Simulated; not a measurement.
# H2S (singlet): one geometry, many settings at angle H2–S1–H3 = 91.5°

What do other methods and options give for H2S (singlet) at this geometry, and how long do they take?

Program: an electronic-structure code, Gaussian basis. Level of theory: the settings change from run to run. These are calculated values, not measurements.

14 further runs of the same task are left out: 11 that didn't finish, 3 set aside as unsound or not needed. Runs told in other sessions of the task aren't counted.

### 1 The system

The geometry derives from a PBE0/def2-TZVP stationary point (not a proven minimum). One angle is set to the value named; bond lengths are kept.

3 atoms, charge 0, spin multiplicity 1.

Atoms are counted from 1 here; the program's logs count them from 0.

Bond lengths: S1–H2 1.341 Å, S1–H3 1.341 Å. Angles: H2–S1–H3 91.5°.

### 2 CCSD(T) on RHF/6-31++G**

in.yaml

```yaml
crystal:
  periodic: [false, false, false]
  atoms:
    - {symbol: S, position_ang: [0.000000, -0.055357, 0.000000]}
    - {symbol: H, position_ang: [0.000000, 0.880517, -0.960699]}
    - {symbol: H, position_ang: [0.000000, 0.880514, 0.960701]}
basis:
  gaussian: {orbitals: "6-31++G**"}
magnetization: {spin_polarized: false}
hamiltonian: {pseudopotentials: {relativity: none}}
correlation: {method: ccsd_t, electrons: outside_noble_gas}
accuracy: high
scf: {lower_state_search: full}
```

Command:

```
$ dft run in.yaml --threads 1 --pin off --events-out ev --progress --plain --max-ram 2393MiB
```

Output, shortened:

```text
Functional definition: HF
  name "HF"
  cite "Fock, Z. Phys. 61, 126 (1930) doi:10.1007/BF01340294"
  parent pbe
[...]
626 factors; integrals over basis functions are off by at most 3.9e-9 eV
[...]
mean field -10848.51503330 eV, -398.6755740860 hartree, gradient 3.1e-8 eV, S^2 0.000000; 0 other end points of the search recorded, 0 dependent functions left out
5 core orbitals not correlated: weight in the atoms' cores, before any rotation towards them, 1.000 or more for the frozen orbitals, at most 0.000 for the correlated occupied ones
reference -10848.51503330 eV, -398.6755740860 hartree; 4, 4 occupied and 26, 26 virtual orbitals, 626 factors
second order -3.71375441 eV of doubles, -0.00000000 eV of singles
cycle   1  -4.15686654 eV  change   -4.4e-1 eV  update   4.3e-2
[...]
cycle  18  -4.30629652 eV  change  -8.8e-10 eV  update  2.2e-10
perturbative correction -0.09252206 eV, -0.0034001231 hartree
Total energy: -10852.91385188 eV, -398.8372276873 hartree
```

It took 0.33 s on 1 thread of INTEL XEON PLATINUM 8581C at 2.10GHz, shared host.

From the report: correlation -4.3988 eV; T1 0.007; largest double amplitude 0.04.

### 3 MRCISD+Q(relaxed)(2,2)/6-31++G**

in.yaml

```yaml
crystal:
  periodic: [false, false, false]
  atoms:
    - {symbol: S, position_ang: [0.000000, -0.055357, 0.000000]}
    - {symbol: H, position_ang: [0.000000, 0.880517, -0.960699]}
    - {symbol: H, position_ang: [0.000000, 0.880514, 0.960701]}
basis:
  gaussian: {orbitals: "6-31++G**"}
correlation: {method: fic_mrcisd_q_relaxed, electrons: valence, active_space: {window: {electrons: 2, orbitals: 2}}}
scf: {lower_state_search: light}
```

Launched as before.

Output, shortened:

```text
Functional definition: HF
  name "HF"
  cite "Fock, Z. Phys. 61, 126 (1930) doi:10.1007/BF01340294"
  parent pbe
[...]
310 factors; integrals over basis functions are off by at most 8.3e-4 eV
[...]
mean field -10848.51501649 eV, -398.6755734683 hartree, gradient 2.5e-6 eV, S^2 0.000000; 0 other end points of the search recorded, 0 dependent functions left out
reference -10848.51501649 eV, -398.6755734683 hartree; 9, 9 occupied and 26, 26 virtual orbitals, 310 factors
state -10848.93934785 eV, -398.6911673584 hartree
contracted CI cycle   1: correlation 0.00000000 eV, 0.0000000000 hartree, residual 1.64e1 eV
contracted CI cycle   2: correlation -3.63491266 eV, -0.1335805765 hartree, residual 2.71e0 eV
contracted CI cycle   3: correlation -3.74421899 eV, -0.1375975100 hartree, residual 8.39e-1 eV
[...]
contracted CI cycle   3: correlation -3.91786874 eV, -0.1439790204 hartree, residual 8.76e-1 eV
contracted CI cycle   4: correlation -3.93048936 eV, -0.1444428196 hartree, residual 2.95e-1 eV
contracted CI cycle   5: correlation -3.93211132 eV, -0.1445024256 hartree, residual 1.03e-1 eV
contracted CI cycle   6: correlation -3.93231920 eV, -0.1445100652 hartree, residual 3.38e-2 eV
contracted CI cycle   7: correlation -3.93234054 eV, -0.1445108493 hartree, residual 1.11e-2 eV
contracted CI cycle   8: correlation -3.93234288 eV, -0.1445109355 hartree, residual 4.30e-3 eV
contracted CI cycle   9: correlation -3.93234326 eV, -0.1445109494 hartree, residual 1.72e-3 eV
contracted CI cycle  10: correlation -3.93234332 eV, -0.1445109516 hartree, residual 6.74e-4 eV
state -10848.73528705 eV, -398.6836682622 hartree; corrected -10852.92700124 eV, -398.8377109173 hartree
state -10848.93934785 eV, -398.6911673584 hartree; corrected -10852.92864066 eV, -398.8377711650 hartree
Total energy: -10852.92864066 eV, -398.8377711650 hartree
```

It took 0.72 s on 1 thread of INTEL XEON PLATINUM 8581C at 2.10GHz, shared host.

From the report: 4 determinants; active occupations 1.98, 0.02.

### 4 CCSDT(Q)/B on RHF/def2-SVPD

in.yaml

```yaml
crystal:
  periodic: [false, false, false]
  atoms:
    - {symbol: S, position_ang: [0.000000, -0.055357, 0.000000]}
    - {symbol: H, position_ang: [0.000000, 0.880517, -0.960699]}
    - {symbol: H, position_ang: [0.000000, 0.880514, 0.960701]}
basis:
  gaussian: {orbitals: def2-SVPD}
magnetization: {spin_polarized: false}
correlation: {method: ccsdt_q_b, electrons: valence}
```

The command is unchanged.

Output, shortened:

```text
Functional definition: HF
  name "HF"
  cite "Fock, Z. Phys. 61, 126 (1930) doi:10.1007/BF01340294"
  parent pbe
[...]
661 factors; integrals over basis functions are off by at most 2.1e-7 eV
[...]
mean field -10845.76549846 eV, -398.5745305447 hartree, gradient 1.8e-6 eV, S^2 0.000000; 0 other end points of the search recorded, 0 dependent functions left out
5 core orbitals not correlated: weight in the atoms' cores, before any rotation towards them, 1.000 or more for the frozen orbitals, at most 0.000 for the correlated occupied ones
reference -10845.76549846 eV, -398.5745305447 hartree; 4, 4 occupied and 34, 34 virtual orbitals, 661 factors
second order -4.19177484 eV of doubles, -0.00000000 eV of singles
cycle   1  -4.65200938 eV  change   -4.6e-1 eV  update   5.6e-2
[...]
cycle  13  -4.95253762 eV  change   -3.0e-7 eV  update   7.4e-8
perturbative correction -0.00753077 eV, -0.0002767506 hartree
Total energy: -10850.72556685 eV, -398.7568096958 hartree
```

It took 2.3 s on 1 thread of INTEL XEON PLATINUM 8581C at 2.10GHz, shared host.

From the report: correlation -4.9601 eV; T1 0.010; largest double amplitude 0.05.

### 5 CCSDT on UHF/def2-mTZVP

Edit in.yaml of step 4 so:

```diff
@@ -7,4 +7,5 @@
 basis:
-  gaussian: {orbitals: def2-SVPD}
-magnetization: {spin_polarized: false}
-correlation: {method: ccsdt_q_b, electrons: valence}
+  gaussian: {orbitals: def2-mTZVP}
+magnetization: {spin_polarized: true, initial_magnetization: 0}
+correlation: {method: ccsdt, electrons: all}
+accuracy: high
```

The command is unchanged.

Output, shortened:

```text
Functional definition: HF
  name "HF"
  cite "Fock, Z. Phys. 61, 126 (1930) doi:10.1007/BF01340294"
  parent pbe
[...]
467 factors; integrals over basis functions are off by at most 3.4e-9 eV
[...]
mean field -10848.92874648 eV, -398.6907777651 hartree, gradient 2.6e-8 eV, S^2 0.000000; 0 other end points of the search recorded, 0 dependent functions left out
reference -10848.92874648 eV, -398.6907777651 hartree; 9, 9 occupied and 19, 19 virtual orbitals, 467 factors
second order -4.33735411 eV of doubles, -0.00000000 eV of singles
cycle   1  -4.74686521 eV  change   -4.1e-1 eV  update   5.2e-2
[...]
cycle  17  -5.02027682 eV  change   -1.4e-9 eV  update   1.2e-9
Total energy: -10853.94902330 eV, -398.8752695355 hartree
```

It took 5.5 s on 1 thread of INTEL XEON PLATINUM 8581C at 2.10GHz, shared host; peak memory 0.25 GiB.

From the report: ⟨S²⟩ of the determinant 0.000 (pure singlet: 0.00); correlation -5.0203 eV; T1 0.005; largest double amplitude 0.05.

### 6 CCSD on RHF/6-31G

in.yaml

```yaml
crystal:
  periodic: [false, false, false]
  atoms:
    - {symbol: S, position_ang: [0.000000, -0.055357, 0.000000]}
    - {symbol: H, position_ang: [0.000000, 0.880517, -0.960699]}
    - {symbol: H, position_ang: [0.000000, 0.880514, 0.960701]}
basis:
  gaussian: {orbitals: 6-31G}
magnetization: {spin_polarized: false}
correlation: {method: ccsd, electrons: outside_noble_gas}
scf: {lower_state_search: off}
```

Same command.

Output, shortened:

```text
Functional definition: HF
  name "HF"
  cite "Fock, Z. Phys. 61, 126 (1930) doi:10.1007/BF01340294"
  parent pbe
[...]
204 factors; integrals over basis functions are off by at most 2.9e-4 eV
[...]
mean field -10847.18433876 eV, -398.6266719639 hartree, gradient 2.1e-6 eV, S^2 0.000000; 0 other end points of the search recorded, 0 dependent functions left out
5 core orbitals not correlated: weight in the atoms' cores, before any rotation towards them, 1.000 or more for the frozen orbitals, at most 0.000 for the correlated occupied ones
reference -10847.18433876 eV, -398.6266719639 hartree; 4, 4 occupied and 8, 8 virtual orbitals, 204 factors
second order -1.58734724 eV of doubles, -0.00000000 eV of singles
cycle   1  -1.87887133 eV  change   -2.9e-1 eV  update   4.1e-2
[...]
cycle   7  -2.00694251 eV  change   -5.6e-6 eV  update   6.1e-6
Total energy: -10849.19128127 eV, -398.7004257407 hartree
Checks for a lower state left out: stability, starts, cluster_reference, orbital_swaps, neighbouring_geometries, increment
```

It took 0.12 s on 1 thread of INTEL XEON PLATINUM 8581C at 2.10GHz, shared host.

From the report: correlation -2.0069 eV; T1 0.006; largest double amplitude 0.06.

### 7 NEVPT2(2,7)/cc-pVDZ

in.yaml

```yaml
crystal:
  periodic: [false, false, false]
  atoms:
    - {symbol: S, position_ang: [0.000000, -0.055357, 0.000000]}
    - {symbol: H, position_ang: [0.000000, 0.880517, -0.960699]}
    - {symbol: H, position_ang: [0.000000, 0.880514, 0.960701]}
basis:
  gaussian: {orbitals: cc-pVDZ}
correlation: {method: sc_nevpt2, electrons: outside_noble_gas, active_space: {window: {electrons: 2, orbitals: 7}}}
accuracy: high
output: {forces: true}
```

Same command.

Output, shortened:

```text
Functional definition: HF
  name "HF"
  cite "Fock, Z. Phys. 61, 126 (1930) doi:10.1007/BF01340294"
  parent pbe
[...]
557 factors; integrals over basis functions are off by at most 3.0e-9 eV
[...]
mean field -10849.02926965 eV, -398.6944719234 hartree, gradient 4.3e-8 eV, S^2 0.000000; 0 other end points of the search recorded, 0 dependent functions left out
reference -10849.02926965 eV, -398.6944719234 hartree; 9, 9 occupied and 19, 19 virtual orbitals, 557 factors
state -10849.62340870 eV, -398.7163061308 hartree
state -10849.62340870 eV, -398.7163061308 hartree; corrected -10852.71778148 eV, -398.8300222331 hartree
[...]
Total energy: -10852.71778148 eV, -398.8300222331 hartree
Atom 0 at     0.000000    -0.055357     0.000000 Å, force     0.000000    -0.063021    -0.000000 eV/Å
Atom 1 at     0.000000     0.880517    -0.960699 Å, force    -0.000000     0.031511    -0.161191 eV/Å
Atom 2 at     0.000000     0.880514     0.960701 Å, force    -0.000000     0.031510     0.161191 eV/Å
Dipole moment:     0.000699     0.251235     0.000000 e Å
```

Run time: 1.2 s. Hardware: 1 thread of INTEL XEON PLATINUM 8581C at 2.10GHz, shared host.

From the report: 29 determinants; active occupations 1.97, 0.01, 0.01, 0.01, 0.00, 0.00, 0.00.

### 8 NEVPT2(8,7)/cc-pVDZ

in.yaml

```yaml
crystal:
  periodic: [false, false, false]
  atoms:
    - {symbol: S, position_ang: [0.000000, -0.055357, 0.000000]}
    - {symbol: H, position_ang: [0.000000, 0.880517, -0.960699]}
    - {symbol: H, position_ang: [0.000000, 0.880514, 0.960701]}
basis:
  gaussian: {orbitals: cc-pVDZ}
hamiltonian: {pseudopotentials: {relativity: none}}
correlation: {method: sc_nevpt2, electrons: valence, active_space: {window: {electrons: 8, orbitals: 7}}}
```

The command is unchanged.

Output:

```text
Functional definition: HF
  name "HF"
  cite "Fock, Z. Phys. 61, 126 (1930) doi:10.1007/BF01340294"
  parent pbe
  exchange = exact_x
  correlation = 0
284 factors; integrals over basis functions are off by at most 5.0e-4 eV
mean field evaluation 1: about -10848.4837 eV, gradient 1.1e1 eV
mean field evaluation 2: about -10848.4846 eV, gradient 1.1e1 eV
mean field evaluation 4: about -10849.0227 eV, gradient 1.0e0 eV
mean field evaluation 8: about -10849.0293 eV, gradient 5.7e-4 eV
mean field -10849.02925651 eV, -398.6944714407 hartree, gradient 3.7e-6 eV, S^2 0.000000; 0 other end points of the search recorded, 0 dependent functions left out
reference -10849.02925651 eV, -398.6944714407 hartree; 9, 9 occupied and 19, 19 virtual orbitals, 284 factors
state -10850.42725840 eV, -398.7458470625 hartree
state -10850.42725840 eV, -398.7458470625 hartree; corrected -10853.01530540 eV, -398.8409560356 hartree
Total energy: -10853.01530540 eV, -398.8409560356 hartree
```

It took 4 s on 1 thread of INTEL XEON PLATINUM 8581C at 2.10GHz, shared host.

From the report: 317 determinants; active occupations 1.99, 1.99, 1.98, 1.97, 0.04, 0.02, 0.01.

### 9 CASCI(2,5)/cc-pVDZ

Edit in.yaml of step 8 so:

```diff
@@ -8,3 +8,2 @@
   gaussian: {orbitals: cc-pVDZ}
-hamiltonian: {pseudopotentials: {relativity: none}}
-correlation: {method: sc_nevpt2, electrons: valence, active_space: {window: {electrons: 8, orbitals: 7}}}
+correlation: {active_space: {window: {electrons: 2, orbitals: 5}, fixed_orbitals: true}}
```

The command is unchanged.

Output:

```text
Functional definition: HF
  name "HF"
  cite "Fock, Z. Phys. 61, 126 (1930) doi:10.1007/BF01340294"
  parent pbe
  exchange = exact_x
  correlation = 0
284 factors; integrals over basis functions are off by at most 5.0e-4 eV
mean field evaluation 1: about -10848.4837 eV, gradient 1.1e1 eV
mean field evaluation 2: about -10848.4846 eV, gradient 1.1e1 eV
mean field evaluation 4: about -10849.0227 eV, gradient 1.0e0 eV
mean field evaluation 8: about -10849.0293 eV, gradient 5.7e-4 eV
mean field -10849.02925651 eV, -398.6944714407 hartree, gradient 3.7e-6 eV, S^2 0.000000; 0 other end points of the search recorded, 0 dependent functions left out
reference -10849.02925651 eV, -398.6944714407 hartree; 9, 9 occupied and 19, 19 virtual orbitals, 284 factors
state -10849.12829330 eV, -398.6981109756 hartree
Total energy: -10849.12829330 eV, -398.6981109756 hartree
```

It took 0.09 s on 1 thread of INTEL XEON PLATINUM 8581C at 2.10GHz, shared host.

From the report: 9 determinants; active occupations 1.99, 0.01, 0.00, 0.00, 0.00.

### 10 NEVPT2(6,5)/cc-pVDZ

Edit in.yaml of step 9 so:

```diff
@@ -8,2 +8,4 @@
   gaussian: {orbitals: cc-pVDZ}
-correlation: {active_space: {window: {electrons: 2, orbitals: 5}, fixed_orbitals: true}}
+correlation: {method: sc_nevpt2, electrons: all, active_space: {window: {electrons: 6, orbitals: 5}, states: [{multiplicity: 1, weights: [0.5, 0.5]}, {multiplicity: 3, weights: [1]}]}}
+scf: {lower_state_search: full}
+output: {forces: true}
```

Same command.

Output, shortened:

```text
Functional definition: HF
  name "HF"
  cite "Fock, Z. Phys. 61, 126 (1930) doi:10.1007/BF01340294"
  parent pbe
[...]
520 factors; integrals over basis functions are off by at most 1.5e-7 eV
[...]
mean field -10849.02926963 eV, -398.6944719229 hartree, gradient 4.1e-6 eV, S^2 0.000000; 0 other end points of the search recorded, 0 dependent functions left out
reference -10849.02926963 eV, -398.6944719229 hartree; 9, 9 occupied and 19, 19 virtual orbitals, 520 factors
state -10849.58614766 eV, -398.7149368130 hartree
state -10843.23789416 eV, -398.4816427999 hartree
state -10849.58614766 eV, -398.7149368130 hartree; corrected -10853.12635254 eV, -398.8450369426 hartree
state -10843.23789416 eV, -398.4816427999 hartree; corrected -10846.65106632 eV, -398.6070745630 hartree
state -10843.75973635 eV, -398.5008201466 hartree
state -10843.75973635 eV, -398.5008201466 hartree; corrected -10847.12475713 eV, -398.6244823792 hartree
[...]
Total energy: -10848.50673328 eV, -398.6752690660 hartree
Atom 0 at     0.000000    -0.055357     0.000000 Å, force     0.000000    -5.595087    -0.000008 eV/Å
Atom 1 at     0.000000     0.880517    -0.960699 Å, force    -0.000000     2.797546    -1.617877 eV/Å
Atom 2 at     0.000000     0.880514     0.960701 Å, force    -0.000000     2.797541     1.617885 eV/Å
Dipole moment:     0.000000     0.060419     0.000000 e Å
```

Run time: 0.57 s. Hardware: 1 thread of INTEL XEON PLATINUM 8581C at 2.10GHz, shared host.

From the report: 28 determinants; active occupations (of the averaged states) 1.98, 1.98, 1.25, 0.76, 0.03.

### 11 All runs side by side

Where basis and cores are those of an earlier FCI/cc-pVDZ run (-10853.6878 eV), and the records show the same count of frozen orbitals and kind of state, the miss against it is given; a blank cell means that this couldn't be shown.

| level | correlated | functions | energy (eV) | from FCI (meV) | time |
| --- | --- | --- | --- | --- | --- |
| CCSD(T) on RHF/6-31++G** | outside noble gas | 35 | -10852.9139 |  | 0.33 s |
| MRCISD+Q(relaxed)(2,2)/6-31++G** | valence | 35 | -10852.9286 |  | 0.72 s |
| CCSDT(Q)/B on RHF/def2-SVPD | valence | 43 | -10850.7256 |  | 2.3 s |
| CCSDT on UHF/def2-mTZVP | all | 28 | -10853.9490 |  | 5.5 s |
| CCSD on RHF/6-31G | outside noble gas | 17 | -10849.1913 |  | 0.12 s |
| NEVPT2(2,7)/cc-pVDZ | outside noble gas | 28 | -10852.7178 | 970.0 | 1.2 s |
| NEVPT2(8,7)/cc-pVDZ | valence | 28 | -10853.0153 |  | 4 s |
| CASCI(2,5)/cc-pVDZ |  | 28 | -10849.1283 | 4559.5 | 0.09 s |
| NEVPT2(6,5)/cc-pVDZ (mean of several states) | all | 28 | -10848.5067 |  | 0.57 s |

### 12 What came out

```
quantity                           value
    runs                               9
quickest      CASCI(2,5)/cc-pVDZ, 0.09 s
 slowest  CCSDT on UHF/def2-mTZVP, 5.5 s
```

What this shows: Total energies in different bases, with other cores or another treatment of relativity can't be set against each other. CCSDT on UHF/def2-mTZVP took 61 times as long as CASCI(2,5)/cc-pVDZ; the jobs differ in more than the method. Hartree-Fock, CASSCF and CASCI lack dynamic correlation by design.

Hardware for the timed runs behind this: one thread of Intel Xeon Platinum 8581C. The machines were shared with other jobs. The program was a development build.
